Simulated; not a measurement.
Spinel CdIn2S4, treated with r²SCAN (PAW).

Settings: plane-wave cutoff 560 eV, 6×6×6 k mesh, Fermi–Dirac smearing 0.01 eV, scalar-relativistic PAW data made under PBE.

Shape and atoms are relaxed at each volume.

Pressure at four volumes; x = ln(V/23.236 Å³). One pressure is withheld.

```
V (Å³/atom)        x  P (GPa)
-----------  -------  -------
22.306       -0.0408     3.31
23.236        0.0000     0.01
23.700        0.0198    -1.39
24.165        0.0392        ?
```

Pass a parabola P(x) through the three rows shown, estimate the bulk modulus and its pressure derivative near zero pressure, and predict the withheld pressure.

Slopes between the rows: (0.01 − (3.31))/(0.0000 − (-0.0408)) = -80.88 and (-1.39 − (0.01))/(0.0198 − (0.0000)) = -70.71 GPa. Their difference over the span 0.0606 is c = 10.17/0.0606 = 167.8 GPa, so P(x) = 3.31 + (-80.88)(x − (-0.0408)) + 167.8 (x − (-0.0408))(x − (0.0000)). At the middle row B = −dP/dx = −[-80.88 + 167.8 × 0.0408] = 74.0 GPa, and B′ = dB/dP = 2c/B = 4.5. At x = 0.0392 the parabola gives -2.63 GPa; the run gives -2.63 GPa. The Birch–Murnaghan fit to the energies at all volumes has B0 = 73.6 GPa and B′ = 4.6.

Measured, for comparison: bulk modulus 78 GPa (temperature not stated, not corrected to a static lattice, high-pressure X-ray diffraction (their note d); as tabulated in Krasnenko and Brik (2014), arXiv:1310.3228). Computed (rounded) less measured: bulk modulus -6 %.

Note: the bulk modulus comes from volumes at which shape and atoms were relaxed.

Spin–orbit coupling is not included.
